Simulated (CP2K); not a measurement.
# UBLYP-D3(BJ)/DZVP-MOLOPT-SR-GTH (core potential) run of NO2 (nitrogen dioxide)

Aim: the vertical doublet–quartet gap of NO2 (nitrogen dioxide) at UBLYP-D3(BJ)/DZVP-MOLOPT-SR-GTH (core potential), from 2 runs. 

The results are computed with CP2K 2026.2.

1 further run of the same task is left out (set aside as unsound or not needed).

**What was measured.**

From NIST CCCBDB, for the gas: dipole moment 0.32 D.

The runs below are set against these values where they give the same quantity.

### Step 1. The system as given

NO2: 3 atoms, total charge 0, spin state doublet. SMILES: `[O]N=O`. The coordinates come from a PBE0-D4/def2-TZVP relaxation.

Bond lengths: O1–N2 1.183 Å, N2–O3 1.183 Å. Angles: O1–N2–O3 134.8°.

### Step 2. A single-point energy at UBLYP-D3(BJ)/DZVP-MOLOPT-SR-GTH (core potential)

run.inp

```
&GLOBAL
 PROJECT_NAME run
 RUN_TYPE ENERGY
 PRINT_LEVEL MEDIUM
&END GLOBAL

&FORCE_EVAL
 METHOD QS
 &DFT
  BASIS_SET_FILE_NAME BASIS_MOLOPT
  POTENTIAL_FILE_NAME GTH_POTENTIALS
  MULTIPLICITY 2
  UKS T
  &QS
   METHOD GPW
   EPS_DEFAULT 1.0E-10
  &END QS
  &MGRID
   CUTOFF 400
   REL_CUTOFF 50
   NGRIDS 4
  &END MGRID
  &POISSON
   PERIODIC NONE
   POISSON_SOLVER MULTIPOLE
  &END POISSON
  &SCF
   SCF_GUESS ATOMIC
   EPS_SCF 1.0E-06
   MAX_SCF 40
   &OT
    MINIMIZER DIIS
    PRECONDITIONER FULL_ALL
   &END OT
   &OUTER_SCF
    EPS_SCF 1.0E-06
    MAX_SCF 8
   &END OUTER_SCF
  &END SCF
  &XC
   &XC_FUNCTIONAL BLYP
   &END XC_FUNCTIONAL
   &VDW_POTENTIAL
    POTENTIAL_TYPE PAIR_POTENTIAL
    &PAIR_POTENTIAL
     TYPE DFTD3(BJ)
     PARAMETER_FILE_NAME dftd3.dat
     REFERENCE_FUNCTIONAL BLYP
     R_CUTOFF 15
    &END PAIR_POTENTIAL
   &END VDW_POTENTIAL
  &END XC
  &PRINT
   &MOMENTS
    PERIODIC F
    REFERENCE COM
    MAX_MOMENT 1
   &END MOMENTS
   &MO_CUBES
    NLUMO 3
    NHOMO -1
    WRITE_CUBE F
   &END MO_CUBES
   &HIRSHFELD OFF
   &END HIRSHFELD
  &END PRINT
 &END DFT
 &SUBSYS
  &CELL
   ABC 7.5 9.2 7.3
   PERIODIC NONE
  &END CELL
  &COORD
   O      0.209760    -1.082190     0.000620
   N     -0.265470    -0.009110    -0.145890
   O      0.055690     1.091300     0.145270
  &END COORD
  &TOPOLOGY
   &CENTER_COORDINATES
   &END CENTER_COORDINATES
  &END TOPOLOGY
  &KIND O
   BASIS_SET DZVP-MOLOPT-SR-GTH-q6
   POTENTIAL GTH-BLYP-q6
  &END KIND
  &KIND N
   BASIS_SET DZVP-MOLOPT-SR-GTH-q5
   POTENTIAL GTH-BLYP-q5
  &END KIND
 &END SUBSYS
&END FORCE_EVAL
```

On the command line:

```console
$ OMP_NUM_THREADS=1 cp2k.psmp -i run.inp -o run.out
```

Standard output:

```text
CP2K| version string:                                       CP2K version 2026.2
[...]
 GLOBAL| Method name                                                        CP2K
[...]
 GLOBAL| Run type                                                         ENERGY
[...]
 DFT| Spin unrestricted (spin-polarized) Kohn-Sham calculation               UKS
 DFT| Multiplicity                                                             2
[...]
 DFT| Charge                                                                   0
[...]
 FUNCTIONAL| BECKE88:
 FUNCTIONAL| LYP:
[...]
 QS| Method:                                                                 GPW
[...]
 QS| Density cutoff [a.u.]:                                                200.0
[...]
 QS| Relative density cutoff [a.u.]:                                        25.0
[...]
                             - Atoms:                                          3
[...]
                             - Spherical basis functions:                     39
[...]
 Number of electrons:                                                          9
[...]
     1 OT DIIS     0.15E+00    0.8     0.10722092       -40.4289441121 -4.04E+01
[...]
    35 OT DIIS     0.15E+00    0.9     0.00000084       -41.8359581757 -1.75E-10
  *** SCF run converged in    35 steps ***
[...]
  Overlap energy of the core charge distribution:               0.00000005669569
  Self energy of the core charge distribution:               -108.37074097965930
  Core Hamiltonian energy:                                     30.91070988645728
  Hartree energy:                                              45.00173379004426
  Exchange-correlation energy:                                 -9.37576991600762
  Dispersion energy:                                           -0.00189101320648
  Total energy:                                               -41.83595817567618
[...]
                     Mulliken Population Analysis
 #  Atom  Element  Kind  Atomic population (alpha,beta) Net charge  Spin moment
       1     O        1         3.123740     2.861428     0.014832     0.262313
       2     N        2         2.753661     2.279171    -0.032832     0.474490
       3     O        1         3.122599     2.859401     0.018001     0.263198
 # Total charge and spin        9.000000     8.000000     0.000000     1.000000
[...]
  Dipole moment [Debye]
    X= -0.2207416E+00 Y= -0.6726368E-02 Z= -0.1210955E+00  Total=      0.2518655
[...]
 HOMO - LUMO gap [eV] :    3.626939
 ENERGY| Total FORCE_EVAL ( QS ) energy [hartree]            -41.835958175676183
[...]
```

Run time: 32 s. Hardware: 1 thread of Arm Neoverse V2, shared host; peak memory 0.64 GiB.

### Step 3. The quartet at the same level

mol.inp

```
&GLOBAL
 PROJECT_NAME mol
 RUN_TYPE ENERGY
 PRINT_LEVEL MEDIUM
&END GLOBAL

&FORCE_EVAL
 METHOD QUICKSTEP
 &DFT
  BASIS_SET_FILE_NAME BASIS_MOLOPT
  POTENTIAL_FILE_NAME GTH_POTENTIALS
  MULTIPLICITY 4
  SPIN_POLARIZED T
  &QS
   METHOD GPW
   EPS_DEFAULT 1.0E-10
  &END QS
  # real-space grids
  &MGRID
   CUTOFF 400
   REL_CUTOFF 50
   NGRIDS 4
  &END MGRID
  # isolated system
  &POISSON
   PERIODIC NONE
   POISSON_SOLVER MULTIPOLE
  &END POISSON
  # SCF settings
  &SCF
   SCF_GUESS ATOMIC
   EPS_SCF 1.0E-06
   MAX_SCF 50
   &OT
    MINIMIZER DIIS
    PRECONDITIONER FULL_ALL
   &END OT
   &OUTER_SCF
    EPS_SCF 1.0E-06
    MAX_SCF 10
   &END OUTER_SCF
  &END SCF
  &XC
   &XC_FUNCTIONAL BLYP
   &END XC_FUNCTIONAL
   &VDW_POTENTIAL
    POTENTIAL_TYPE PAIR_POTENTIAL
    &PAIR_POTENTIAL
     TYPE DFTD3(BJ)
     PARAMETER_FILE_NAME dftd3.dat
     REFERENCE_FUNCTIONAL BLYP
     R_CUTOFF 15
    &END PAIR_POTENTIAL
   &END VDW_POTENTIAL
  &END XC
  # extra output
  &PRINT
   &MOMENTS
    PERIODIC F
    REFERENCE COM
    MAX_MOMENT 1
   &END MOMENTS
   &MO_CUBES
    NLUMO 1
    NHOMO -1
    WRITE_CUBE F
   &END MO_CUBES
   &HIRSHFELD OFF
   &END HIRSHFELD
  &END PRINT
 &END DFT
 # atoms, cell and kinds
 &SUBSYS
  &CELL
   ABC 7.5 9.2 7.3
   PERIODIC NONE
  &END CELL
  &COORD
   O      3.987615     3.513255     3.650930
   N      3.512385     4.586335     3.504420
   O      3.833545     5.686745     3.795580
  &END COORD
  &KIND O
   BASIS_SET DZVP-MOLOPT-SR-GTH-q6
   POTENTIAL GTH-BLYP-q6
  &END KIND
  &KIND N
   BASIS_SET DZVP-MOLOPT-SR-GTH-q5
   POTENTIAL GTH-BLYP-q5
  &END KIND
 &END SUBSYS
&END FORCE_EVAL
```

On the command line:

```console
$ OMP_NUM_THREADS=1 cp2k.psmp -i mol.inp -o mol.out
```

Standard output:

```text
CP2K| version string:                                       CP2K version 2026.2
[...]
 GLOBAL| Method name                                                        CP2K
[...]
 GLOBAL| Run type                                                         ENERGY
[...]
 DFT| Spin unrestricted (spin-polarized) Kohn-Sham calculation               UKS
 DFT| Multiplicity                                                             4
[...]
 DFT| Charge                                                                   0
[...]
 FUNCTIONAL| BECKE88:
 FUNCTIONAL| LYP:
[...]
 QS| Method:                                                                 GPW
[...]
 QS| Density cutoff [a.u.]:                                                200.0
[...]
 QS| Relative density cutoff [a.u.]:                                        25.0
[...]
                             - Atoms:                                          3
[...]
                             - Spherical basis functions:                     39
[...]
 Number of electrons:                                                         10
[...]
     1 OT DIIS     0.15E+00    0.8     0.10408554       -40.4972828826 -4.05E+01
[...]
    38 OT DIIS     0.15E+00    0.8     0.00000086       -41.6669505097  1.93E-10
  *** SCF run converged in    38 steps ***
[...]
  Overlap energy of the core charge distribution:               0.00000005669569
  Self energy of the core charge distribution:               -108.37074097965930
  Core Hamiltonian energy:                                     31.40163892680116
  Hartree energy:                                              44.77283665308617
  Exchange-correlation energy:                                 -9.46879415336922
  Dispersion energy:                                           -0.00189101320648
  Total energy:                                               -41.66695050965199
[...]
                     Mulliken Population Analysis
 #  Atom  Element  Kind  Atomic population (alpha,beta) Net charge  Spin moment
       1     O        1         3.443289     2.491193     0.065517     0.952096
       2     N        2         3.114375     2.019202    -0.133577     1.095174
       3     O        1         3.442335     2.489605     0.068060     0.952730
 # Total charge and spin       10.000000     7.000000     0.000000     3.000000
[...]
  Dipole moment [Debye]
    X= -0.8131553E-01 Y= -0.2935472E-02 Z= -0.4456237E-01  Total=      0.0927720
[...]
 HOMO - LUMO gap [eV] :    0.917011
 ENERGY| Total FORCE_EVAL ( QS ) energy [hartree]            -41.666950509651990
[...]
```

Wall time 34 s (1 thread of Arm Neoverse V2, shared host); peak memory 0.64 GiB.

### Step 4. Outcome

At UBLYP-D3(BJ)/DZVP-MOLOPT-SR-GTH (core potential):

| quantity | value |
| --- | --- |
| doublet: total energy | -41.83596 Eh |
| doublet: dipole moment | 0.25 D |
| doublet: HOMO energy (highest over α and β) | -6.22 eV |
| doublet: LUMO energy (lowest over α and β) | -4.54 eV |
| doublet: dispersion energy | -4.96 kJ/mol |
| doublet: ⟨S²⟩ | 0.753 |
| quartet: total energy | -41.66695 Eh |
| quartet: dipole moment | 0.09 D |
| quartet: HOMO energy (highest over α and β) | -3.32 eV |
| quartet: dispersion energy | -4.96 kJ/mol |
| quartet: ⟨S²⟩ | 3.758 |
| vertical energy of the quartet above the doublet | 4.599 eV |

**Reading.** At this shape the quartet lies 4.60 eV (106 kcal/mol) above the doublet. The measured dipole moment is 0.32 D (NIST CCCBDB); the computed value is 0.07 D (21 %) too low.
